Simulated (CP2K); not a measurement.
# C2H4O (acetaldehyde) at HF/3-21G

Aim: the vertical ionisation energy of C2H4O (acetaldehyde) at HF/3-21G, from 2 runs. 

The calculation is run with CP2K 2026.2.

3 further runs of the same task are left out: 3 that didn't finish.

**What was measured.**

From NIST CCCBDB, for the gas: dipole moment 2.69 D.

How close the calculation comes is told below.

### Step 1. The structure to begin with

C2H4O has 7 atoms, charge 0, and is taken as a singlet. As SMILES, `CC=O`. The coordinates come from a PBE0-D4/def2-TZVP relaxation.

Bond lengths: C1–C2 1.494 Å, C2–O3 1.200 Å, C1–H4 1.095 Å, C1–H5 1.089 Å, C1–H6 1.095 Å, C2–H7 1.113 Å. Angles: C1–C2–O3 124.8°, C1–C2–H7 115.0°, O3–C2–H7 120.2°, C2–C1–H4 109.4°, C2–C1–H5 110.9°, C2–C1–H6 109.4°, H4–C1–H5 110.2°, H4–C1–H6 106.5°, H5–C1–H6 110.2°.

### Step 2. A single-point energy at HF/3-21G

molecule.xyz

```xyz
7

C     -0.499870     0.318980    -0.256180
C      0.667960    -0.423170     0.307880
O      1.559240    -0.892950    -0.343730
H     -1.426940    -0.181110     0.041630
H     -0.436060     0.378160    -1.341720
H     -0.535360     1.324010     0.176110
H      0.671030    -0.523920     1.416030
```

gas.inp

```
&GLOBAL
   PROJECT_NAME gas
   RUN_TYPE ENERGY
   PRINT_LEVEL MEDIUM
&END

&FORCE_EVAL
   METHOD QUICKSTEP
   &DFT
      BASIS_SET_FILE_NAME ./3_21g.basis
      POTENTIAL_FILE_NAME POTENTIAL
      CHARGE 0
      MULTIPLICITY 1
      &QS
         METHOD GAPW
         EPS_DEFAULT 1.0E-10
      &END
      &MGRID
         CUTOFF 280
         REL_CUTOFF 50
         NGRIDS 4
      &END
      # no periodic images
      &POISSON
         PERIODIC NONE
         POISSON_SOLVER WAVELET
      &END
      &SCF
         SCF_GUESS ATOMIC
         EPS_SCF 1.0E-07
         MAX_SCF 100
         ADDED_MOS 10
         &DIAGONALIZATION
            ALGORITHM STANDARD
         &END
         &MIXING
            METHOD DIRECT_P_MIXING
            ALPHA 0.4
         &END
      &END
      # exchange and correlation
      &XC
         &XC_FUNCTIONAL NONE
         &END
         &HF
            FRACTION 1
            &SCREENING
               EPS_SCHWARZ 1.0E-10
               SCREEN_ON_INITIAL_P F
            &END
            &INTERACTION_POTENTIAL
               POTENTIAL_TYPE COULOMB
            &END
            &MEMORY
               MAX_MEMORY 1050
            &END
         &END
      &END
      &PRINT
         &MOMENTS
            PERIODIC F
            REFERENCE COM
            MAX_MOMENT 1
         &END
         &MO ON
            ENERGIES T
            OCCUPATION_NUMBERS T
            NDIGITS 6
            &EACH
               QS_SCF 0
            &END
            ADD_LAST NUMERIC
         &END
         &LOWDIN ON
         &END
         &HIRSHFELD OFF
         &END
      &END
   &END
   &SUBSYS
      # box in angstrom
      &CELL
         ABC [angstrom] 13 13 13
         PERIODIC NONE
      &END
      &TOPOLOGY
         COORD_FILE_NAME molecule.xyz
         COORD_FILE_FORMAT XYZ
         &CENTER_COORDINATES
         &END
      &END
      &KIND C
         BASIS_SET 3-21G
         POTENTIAL ALL
         LEBEDEV_GRID 194
         RADIAL_GRID 100
      &END
      &KIND O
         BASIS_SET 3-21G
         POTENTIAL ALL
         LEBEDEV_GRID 194
         RADIAL_GRID 100
      &END
      &KIND H
         BASIS_SET 3-21G
         POTENTIAL ALL
         LEBEDEV_GRID 194
         RADIAL_GRID 100
      &END
   &END
&END
```

Command:

```console
$ OMP_NUM_THREADS=1 cp2k.psmp gas.inp > gas.out
```

The program printed:

```text
CP2K| version string:                                       CP2K version 2026.2
[...]
 GLOBAL| Method name                                                        CP2K
[...]
 GLOBAL| Run type                                                         ENERGY
[...]
 DFT| Spin restricted Kohn-Sham (RKS) calculation                            RKS
 DFT| Multiplicity                                                             1
[...]
 DFT| Charge                                                                   0
[...]
 QS| Method:                                                                GAPW
[...]
 QS| Density cutoff [a.u.]:                                                140.0
[...]
 QS| Relative density cutoff [a.u.]:                                        25.0
[...]
                             - Atoms:                                          7
[...]
                             - Spherical basis functions:                     35
[...]
 Number of electrons:                                                         24
[...]
     1 P_Mix/Diag. 0.40E+00    1.5     0.70406698      -152.8642499984 -1.53E+02
[...]
    17 DIIS/Diag.  0.22E-06    1.0     0.00000007      -152.0552108461 -4.26E-13
  *** SCF run converged in    17 steps ***
[...]
  Overlap energy of the core charge distribution:               0.00000552115044
  Self energy of the core charge distribution:               -136.77750930144853
  Core Hamiltonian energy:                                    -18.53983452821406
  Hartree energy:                                              46.53943440196350
  Exchange-correlation energy:                                  0.00000000000000
  Hartree-Fock Exchange energy:                               -19.91893698034681
[...]
                     Mulliken Population Analysis
 #  Atom  Element  Kind  Atomic population                           Net charge
       1     C        1          6.720508                             -0.720508
       2     C        1          5.650241                              0.349759
       3     O        2          8.517729                             -0.517729
       4     H        3          0.767465                              0.232535
       5     H        3          0.750747                              0.249253
       6     H        3          0.767466                              0.232534
       7     H        3          0.825845                              0.174155
 # Total charge                             24.000000                 -0.000000
[...]
  Dipole moment [Debye]
    X= -0.2358238E+01 Y=  0.1285178E+01 Z=  0.1251560E+01  Total=      2.9630008
 ENERGY| Total FORCE_EVAL ( QS ) energy [hartree]           -152.055210846096259
[...]
```

Run time: 18 s. Hardware: 1 thread of Arm Neoverse V2, shared host; peak memory 0.85 GiB.

### Step 3. The doublet cation

molecule.xyz is that of step 2.

job.inp

```
&GLOBAL
  PROJECT_NAME job
  RUN_TYPE ENERGY
  PRINT_LEVEL MEDIUM
&END GLOBAL

&FORCE_EVAL
  METHOD QS
  &DFT
    BASIS_SET_FILE_NAME ./3_21g.basis
    POTENTIAL_FILE_NAME POTENTIAL
    CHARGE 1
    MULTIPLICITY 2
    UKS T
    &QS
      METHOD GAPW
      EPS_DEFAULT 1.0E-10
    &END QS
    &MGRID
      CUTOFF 280
      REL_CUTOFF 50
      NGRIDS 4
    &END MGRID
    # no periodic images
    &POISSON
      PERIODIC NONE
      POISSON_SOLVER WAVELET
    &END POISSON
    &SCF
      SCF_GUESS ATOMIC
      EPS_SCF 1.0E-06
      MAX_SCF 40
      &OT
        MINIMIZER DIIS
        PRECONDITIONER FULL_SINGLE_INVERSE
      &END OT
      &OUTER_SCF
        EPS_SCF 1.0E-06
        MAX_SCF 10
      &END OUTER_SCF
    &END SCF
    # functional
    &XC
      &XC_FUNCTIONAL NONE
      &END XC_FUNCTIONAL
      &HF
        FRACTION 1
        &SCREENING
          EPS_SCHWARZ 1.0E-10
        &END SCREENING
        &MEMORY
          MAX_MEMORY 1050
        &END MEMORY
      &END HF
    &END XC
    &PRINT
      &MOMENTS
        PERIODIC F
        REFERENCE COM
        MAX_MOMENT 1
      &END MOMENTS
      &MO_CUBES
        NLUMO 5
        NHOMO -1
        WRITE_CUBE F
      &END MO_CUBES
      &LOWDIN ON
      &END LOWDIN
      &HIRSHFELD OFF
      &END HIRSHFELD
    &END PRINT
  &END DFT
  # atoms, cell and kinds
  &SUBSYS
    # vacuum box
    &CELL
      ABC 13 13 13
      PERIODIC NONE
    &END CELL
    &TOPOLOGY
      COORD_FILE_NAME molecule.xyz
      COORD_FILE_FORMAT XYZ
      &CENTER_COORDINATES
      &END CENTER_COORDINATES
    &END TOPOLOGY
    &KIND C
      BASIS_SET 3-21G
      POTENTIAL ALL
      LEBEDEV_GRID 194
      RADIAL_GRID 100
    &END KIND
    &KIND O
      BASIS_SET 3-21G
      POTENTIAL ALL
      LEBEDEV_GRID 194
      RADIAL_GRID 100
    &END KIND
    &KIND H
      BASIS_SET 3-21G
      POTENTIAL ALL
      LEBEDEV_GRID 194
      RADIAL_GRID 100
    &END KIND
  &END SUBSYS
&END FORCE_EVAL
```

Command:

```console
$ OMP_NUM_THREADS=1 cp2k.psmp -i job.inp -o job.out
```

The program printed:

```text
CP2K| version string:                                       CP2K version 2026.2
[...]
 GLOBAL| Method name                                                        CP2K
[...]
 GLOBAL| Run type                                                         ENERGY
[...]
 DFT| Spin unrestricted (spin-polarized) Kohn-Sham calculation               UKS
 DFT| Multiplicity                                                             2
[...]
 DFT| Charge                                                                   1
[...]
 QS| Method:                                                                GAPW
[...]
 QS| Density cutoff [a.u.]:                                                140.0
[...]
 QS| Relative density cutoff [a.u.]:                                        25.0
[...]
                             - Atoms:                                          7
[...]
                             - Spherical basis functions:                     35
[...]
 Number of electrons:                                                         12
[...]
     1 OT DIIS     0.80E-01    1.7     0.42441672      -145.4403835823 -1.45E+02
[...]
    38 OT DIIS     0.80E-01    1.3     0.00000097      -151.7333984012 -6.00E-12
  *** SCF run converged in    38 steps ***
[...]
  Overlap energy of the core charge distribution:               0.00000552115044
  Self energy of the core charge distribution:               -136.77750930144853
  Core Hamiltonian energy:                                    -19.04423589066413
  Hartree energy:                                              47.06422359040630
  Exchange-correlation energy:                                  0.00000000000000
  Hartree-Fock Exchange energy:                               -19.58547149060107
[...]
                     Mulliken Population Analysis
 #  Atom  Element  Kind  Atomic population (alpha,beta) Net charge  Spin moment
       1     C        1         3.443457     3.288568    -0.732024     0.154889
       2     C        1         2.644664     2.994221     0.361116    -0.349557
       3     O        2         4.596211     3.511511    -0.107722     1.084699
       4     H        3         0.316720     0.327529     0.355750    -0.010809
       5     H        3         0.326105     0.334329     0.339566    -0.008224
       6     H        3         0.316728     0.327520     0.355751    -0.010792
       7     H        3         0.356115     0.216321     0.427564     0.139794
 # Total charge and spin       12.000000    11.000000     1.000000     1.000000
[...]
  Dipole moment [Debye]
    X= -0.1669663E+01 Y=  0.8022755E+00 Z=  0.2091657E+01  Total=      2.7940023
[...]
 HOMO - LUMO gap [eV] :   15.457431
 ENERGY| Total FORCE_EVAL ( QS ) energy [hartree]           -151.733398401185894
[...]
```

It took 2.6 min on 1 thread of Arm Neoverse V2, shared host; peak memory 0.91 GiB.

### Step 4. What came out

Level: HF/3-21G.

```
                                          quantity          value
                       singlet C2H4O: total energy  -152.05521 Eh
                      singlet C2H4O: dipole moment         2.96 D
                        singlet C2H4O: HOMO energy      -11.27 eV
                        singlet C2H4O: LUMO energy        4.46 eV
                      singlet C2H4O: HOMO–LUMO gap       15.74 eV
                      doublet cation: total energy  -151.73340 Eh
doublet cation: HOMO energy (highest over α and β)      -21.77 eV
 doublet cation: LUMO energy (lowest over α and β)       -6.31 eV
                              doublet cation: ⟨S²⟩          0.783
vertical ionisation energy (to the doublet cation)       8.757 eV
```

The vertical ionisation energy comes to 8.76 eV (202 kcal/mol). The negative HOMO energy of the first species, 11.27 eV, lies 2.52 eV above that difference. At HF/3-21G: The measured dipole moment is 2.69 D (NIST CCCBDB); the computed value is 0.27 D (10 %) too high.
